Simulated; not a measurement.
**AlH₄ (doublet): correlated methods under varied settings at scale of all distances = 1.000**

What do other methods and options give for AlH₄ (doublet) at this geometry, and how long do they take?

Program: an electronic-structure code, Gaussian basis. Level of theory: the settings change from run to run. These are calculated values, not measurements.

20 further runs of the same task are left out: 5 for a known fault of the program, 10 that didn't finish, 5 set aside as unsound or not needed.

## Step 1: The system

The geometry derives from a PBE0/def2-TZVP stationary point (not a proven minimum). All distances are scaled together.

5 atoms, charge 0, spin multiplicity 2.

Atoms are counted from 1 here; the program's logs count them from 0.

Bond lengths: Al1–H4 1.595 Å, Al1–H5 1.595 Å, H2–H3 0.766 Å. Angles: H4–Al1–H5 120.0°.

Geometry (Å):

| atom | x (Å) | y (Å) | z (Å) |
| --- | --- | --- | --- |
| Al1 | -0.05987 | 0.00015 | -0.13277 |
| H2 | 0.44872 | 0.00180 | 1.98577 |
| H3 | -0.31707 | -0.00891 | 1.95639 |
| H4 | 0.73330 | 1.38331 | -0.18880 |
| H5 | 0.73761 | -1.38013 | -0.19929 |

## Step 2: NEVPT2(1,4)/6-31G

Contents of in.yaml:

```yaml
crystal:
  periodic: [false, false, false]
  atoms:
    - {symbol: Al, position_ang: [-0.059867, 0.000147, -0.132768]}
    - {symbol: H, position_ang: [0.448722, 0.001802, 1.985772]}
    - {symbol: H, position_ang: [-0.317066, -0.008906, 1.956389]}
    - {symbol: H, position_ang: [0.733301, 1.383310, -0.188797]}
    - {symbol: H, position_ang: [0.737612, -1.380129, -0.199290]}
basis:
  gaussian: {orbitals: 6-31G}
magnetization: {spin_polarized: false, initial_magnetization: 1}
correlation: {method: sc_nevpt2, electrons: outside_noble_gas, active_space: {window: {electrons: 1, orbitals: 4}}}
accuracy: high
```

Launch:

```console
$ dft run in.yaml --threads 1 --pin off --events-out ev --progress --plain --max-ram 2393MiB
```

Standard output:

```text
Functional definition: HF
  name "HF"
  cite "Fock, Z. Phys. 61, 126 (1930) doi:10.1007/BF01340294"
  parent pbe
  exchange = exact_x
  correlation = 0
483 factors; integrals over basis functions are off by at most 4.4e-9 eV
mean field evaluation 1: about -6641.8284 eV, gradient 8.6e0 eV
mean field evaluation 2: about -6641.8307 eV, gradient 8.6e0 eV
mean field evaluation 4: about -6642.4829 eV, gradient 2.6e-1 eV
mean field evaluation 8: about -6642.4838 eV, gradient 1.2e-3 eV
mean field -6642.48376336 eV, -244.1067758662 hartree, gradient 7.5e-8 eV, S^2 0.750000; 0 other end points of the search recorded, 0 dependent functions left out
reference -6642.48376336 eV, -244.1067758662 hartree; 9, 8 occupied and 12, 13 virtual orbitals, 483 factors
state -6642.48376336 eV, -244.1067758662 hartree
state -6642.48376336 eV, -244.1067758662 hartree; corrected -6643.81912832 eV, -244.1558496235 hartree
WARN: 3 active orbitals are nearly empty or full. The corrections depend on them more than the energy does, and are more stable in an active space without them
Total energy: -6643.81912832 eV, -244.1558496235 hartree
```

It took 0.27 s on 1 thread of Arm Neoverse V2, shared host.

From the report: 4 determinants; active occupations 1.00, 0.00, 0.00, 0.00. The report marks this result as in doubt.

## Step 3: CCSDT on UHF/STO-3G

in.yaml: that of step 2 with these lines changed.

```diff
@@ -9,5 +9,5 @@
 basis:
-  gaussian: {orbitals: 6-31G}
-magnetization: {spin_polarized: false, initial_magnetization: 1}
-correlation: {method: sc_nevpt2, electrons: outside_noble_gas, active_space: {window: {electrons: 1, orbitals: 4}}}
-accuracy: high
+  gaussian: {orbitals: STO-3G}
+magnetization: {spin_polarized: true, initial_magnetization: 1}
+correlation: {method: ccsdt, electrons: outside_noble_gas, diis_vectors: 4}
+output: {forces: true}
```

Same command.

Standard output (excerpt; [...] marks lines left out):

```text
Functional definition: HF
  name "HF"
  cite "Fock, Z. Phys. 61, 126 (1930) doi:10.1007/BF01340294"
  parent pbe
[...]
200 factors; integrals over basis functions are off by at most 2.9e-8 eV
[...]
mean field -6562.70687379 eV, -241.1750292493 hartree, gradient 1.4e-6 eV, S^2 0.752878; 1 other end points of the search recorded, 0 dependent functions left out
5 core orbitals not correlated: weight in the atoms' cores, before any rotation towards them, 0.999 or more for the frozen orbitals, at most 0.000 for the correlated occupied ones
reference -6562.70687379 eV, -241.1750292493 hartree; 4, 3 occupied and 4, 5 virtual orbitals, 200 factors
second order -1.03220674 eV of doubles, -0.00000000 eV of singles
cycle   1  -1.38875467 eV  change   -3.6e-1 eV  update   5.2e-2
[...]
cycle  13  -1.62174995 eV  change   -2.8e-7 eV  update   3.2e-7
[...]
Total energy: -6564.32862374 eV, -241.2346274605 hartree
Atom 0 at    -0.059867     0.000147    -0.132768 Å, force     0.622824     0.003776    -1.089825 eV/Å
Atom 1 at     0.448722     0.001802     1.985772 Å, force    -0.801561    -0.013568     0.502525 eV/Å
Atom 2 at    -0.317066    -0.008906     1.956389 Å, force     0.929153     0.011422     0.412047 eV/Å
Atom 3 at     0.733301     1.383310    -0.188797 Å, force    -0.373199    -1.360822     0.081689 eV/Å
Atom 4 at     0.737612    -1.380129    -0.199290 Å, force    -0.377216     1.359192     0.093564 eV/Å
Dipole moment:    -0.295738    -0.000773     0.137005 e Å
```

It took 0.45 s on 1 thread of Arm Neoverse V2, shared host.

From the report: ⟨S²⟩ of the determinant 0.753 (pure doublet: 0.75); correlation -1.6217 eV; T1 0.009; largest double amplitude 0.06.

## Step 4: BCCD(T) on UHF/6-31G

in.yaml: that of step 3 with these lines changed.

```diff
@@ -9,5 +9,6 @@
 basis:
-  gaussian: {orbitals: STO-3G}
+  gaussian: {orbitals: 6-31G}
 magnetization: {spin_polarized: true, initial_magnetization: 1}
-correlation: {method: ccsdt, electrons: outside_noble_gas, diis_vectors: 4}
-output: {forces: true}
+correlation: {method: bccd_t, electrons: outside_noble_gas}
+accuracy: high
+scf: {lower_state_search: off}
```

Same command.

Standard output (excerpt; [...] marks lines left out):

```text
Functional definition: HF
  name "HF"
  cite "Fock, Z. Phys. 61, 126 (1930) doi:10.1007/BF01340294"
  parent pbe
[...]
483 factors; integrals over basis functions are off by at most 4.4e-9 eV
[...]
mean field -6642.49366418 eV, -244.1071397146 hartree, gradient 1.5e-8 eV, S^2 0.751315; 0 other end points of the search recorded, 0 dependent functions left out
5 core orbitals not correlated: weight in the atoms' cores, before any rotation towards them, 1.000 or more for the frozen orbitals, at most 0.000 for the correlated occupied ones
reference -6642.49366418 eV, -244.1071397146 hartree; 4, 3 occupied and 12, 13 virtual orbitals, 483 factors
second order -1.33677511 eV of doubles, -0.00000000 eV of singles
cycle   1  -1.71897923 eV  change   -3.8e-1 eV  update   5.3e-2
[...]
cycle  21  -1.91771812 eV  change  -1.0e-10 eV  update  3.8e-10
perturbative correction -0.01820887 eV, -0.0006691637 hartree
Total energy: -6644.42959117 eV, -244.1782837194 hartree
Checks for a lower state left out: stability, starts, cluster_reference, orbital_swaps, neighbouring_geometries, increment
```

It took 0.33 s on 1 thread of Arm Neoverse V2, shared host.

From the report: ⟨S²⟩ of the determinant 0.751 (pure doublet: 0.75); correlation -1.9359 eV; largest double amplitude 0.04.

## Step 5: BCCD(T) on ROHF/6-31G

in.yaml: that of step 4 with these lines changed.

```diff
@@ -10,5 +10,4 @@
   gaussian: {orbitals: 6-31G}
-magnetization: {spin_polarized: true, initial_magnetization: 1}
-correlation: {method: bccd_t, electrons: outside_noble_gas}
-accuracy: high
-scf: {lower_state_search: off}
+magnetization: {spin_polarized: false, initial_magnetization: 1}
+correlation: {method: bccd_t, electrons: all}
+output: {forces: true}
```

Launched as before.

Standard output (excerpt; [...] marks lines left out):

```text
Functional definition: HF
  name "HF"
  cite "Fock, Z. Phys. 61, 126 (1930) doi:10.1007/BF01340294"
  parent pbe
[...]
266 factors; integrals over basis functions are off by at most 1.1e-3 eV
[...]
mean field -6642.48366932 eV, -244.1067724105 hartree, gradient 6.6e-6 eV, S^2 0.750000; 1 other end points of the search recorded, 0 dependent functions left out
determinant -6642.48366932 eV, -244.1067724105 hartree, with singles and doubles -6644.49393462 eV, -244.1806482977 hartree
determinant -6639.24616752 eV, -243.9877964135 hartree, with singles and doubles -6641.53974067 eV, -244.0720836723 hartree
reference -6642.48366932 eV, -244.1067724105 hartree; 9, 8 occupied and 12, 13 virtual orbitals, 266 factors
second order -1.42390124 eV of doubles, -0.00664795 eV of singles
cycle   1  -2.01039533 eV  change   -1.3e-4 eV  update   1.8e-3
[...]
cycle   8  -2.00988229 eV  change    2.0e-6 eV  update   1.6e-6
perturbative correction -0.02082868 eV, -0.0007654400 hartree
[...]
Total energy: -6644.51438030 eV, -244.1813996625 hartree
Atom 0 at    -0.059867     0.000147    -0.132768 Å, force    -0.480121     0.000626    -0.588483 eV/Å
Atom 1 at     0.448722     0.001802     1.985772 Å, force    -0.342577    -0.006353     0.286522 eV/Å
Atom 2 at    -0.317066    -0.008906     1.956389 Å, force     0.383593     0.004388     0.320337 eV/Å
Atom 3 at     0.733301     1.383310    -0.188797 Å, force     0.218959     0.406458    -0.008342 eV/Å
Atom 4 at     0.737612    -1.380129    -0.199290 Å, force     0.220146    -0.405120    -0.010034 eV/Å
Dipole moment:    -0.105145    -0.000646     0.209504 e Å
```

It took 1.1 s on 1 thread of Arm Neoverse V2, shared host.

From the report: correlation -2.0307 eV; largest double amplitude 0.04.

## Step 6: NEVPT2(3,7)/6-31G

in.yaml: that of step 5 with these lines changed.

```diff
@@ -11,3 +11,3 @@
 magnetization: {spin_polarized: false, initial_magnetization: 1}
-correlation: {method: bccd_t, electrons: all}
-output: {forces: true}
+correlation: {method: sc_nevpt2, electrons: outside_noble_gas, active_space: {window: {electrons: 3, orbitals: 7}}}
+accuracy: high
```

Launched as before.

Standard output (excerpt; [...] marks lines left out):

```text
Functional definition: HF
  name "HF"
  cite "Fock, Z. Phys. 61, 126 (1930) doi:10.1007/BF01340294"
  parent pbe
[...]
483 factors; integrals over basis functions are off by at most 4.4e-9 eV
[...]
mean field -6642.48376336 eV, -244.1067758662 hartree, gradient 7.5e-8 eV, S^2 0.750000; 0 other end points of the search recorded, 0 dependent functions left out
reference -6642.48376336 eV, -244.1067758662 hartree; 9, 8 occupied and 12, 13 virtual orbitals, 483 factors
state -6643.19315918 eV, -244.1328456817 hartree
state -6643.19315918 eV, -244.1328456817 hartree; corrected -6644.02788401 eV, -244.1635212536 hartree
state -6643.03726385 eV, -244.1271166340 hartree
state -6643.03726385 eV, -244.1271166340 hartree; corrected -6643.98624222 eV, -244.1619909461 hartree
state -6643.19315918 eV, -244.1328456817 hartree; corrected -6644.02788401 eV, -244.1635212536 hartree
[...]
Total energy: -6644.02788401 eV, -244.1635212536 hartree
```

Run time: 1.6 s. Hardware: 1 thread of Arm Neoverse V2, shared host.

From the report: 147 determinants; active occupations 1.97, 1.00, 0.02, 0.01, 0.00, 0.00, 0.00.

## Step 7: CISD/def2-SVPD

in.yaml: that of step 6 with these lines changed.

```diff
@@ -9,5 +9,4 @@
 basis:
-  gaussian: {orbitals: 6-31G}
+  gaussian: {orbitals: def2-SVPD}
 magnetization: {spin_polarized: false, initial_magnetization: 1}
-correlation: {method: sc_nevpt2, electrons: outside_noble_gas, active_space: {window: {electrons: 3, orbitals: 7}}}
-accuracy: high
+correlation: {active_space: {ras: {orbitals: [8, 1, 47], electrons: 17, max_holes: 2, max_particles: 2}, fixed_orbitals: true}}
```

The command is unchanged.

Standard output:

```text
Functional definition: HF
  name "HF"
  cite "Fock, Z. Phys. 61, 126 (1930) doi:10.1007/BF01340294"
  parent pbe
  exchange = exact_x
  correlation = 0
529 factors; integrals over basis functions are off by at most 1.5e-3 eV
mean field evaluation 1: about -6640.7649 eV, gradient 9.7e0 eV
mean field evaluation 2: about -6640.7664 eV, gradient 9.7e0 eV
mean field evaluation 4: about -6641.6368 eV, gradient 4.7e-1 eV
mean field evaluation 8: about -6641.6403 eV, gradient 2.0e-2 eV
mean field -6641.64035200 eV, -244.0757810704 hartree, gradient 2.4e-6 eV, S^2 0.750000; 0 other end points of the search recorded, 0 dependent functions left out
reference -6641.64035200 eV, -244.0757810704 hartree; 9, 8 occupied and 47, 48 virtual orbitals, 529 factors
state -6644.98375337 eV, -244.1986488047 hartree
Total energy: -6644.98375337 eV, -244.1986488047 hartree
```

It took 31 s on 1 thread of Arm Neoverse V2, shared host; peak memory 0.25 GiB.

From the report: 364,776 determinants.

## Step 8: All runs side by side

Where basis and cores are those of an earlier FCI/6-31G run (-6644.4386 eV), and the state is the same kind, the miss against it is given. † marks a result that the program doubts.

| level | correlated | functions | energy (eV) | from FCI (meV) | time |
| --- | --- | --- | --- | --- | --- |
| NEVPT2(1,4)/6-31G † | outside noble gas | 21 | -6643.8191 | 619.4 | 0.27 s |
| CCSDT on UHF/STO-3G | outside noble gas | 13 | -6564.3286 |  | 0.45 s |
| BCCD(T) on UHF/6-31G | outside noble gas | 21 | -6644.4296 | 9.0 | 0.33 s |
| BCCD(T) on ROHF/6-31G | all | 21 | -6644.5144 |  | 1.1 s |
| NEVPT2(3,7)/6-31G | outside noble gas | 21 | -6644.0279 | 410.7 | 1.6 s |
| CISD/def2-SVPD | all | 56 | -6644.9838 |  | 31 s |

## Step 9: Results

| quantity | value |
| --- | --- |
| runs | 6 |
| quickest | NEVPT2(1,4)/6-31G †, 0.27 s |
| slowest | CISD/def2-SVPD, 31 s |

**Reading.** Total energies in different bases, with other cores or another treatment of relativity can't be set against each other. CISD/def2-SVPD took 115 times as long as NEVPT2(1,4)/6-31G †; the jobs differ in more than the method. Among the correlated runs with a miss given, it spans +9 to +619 meV.
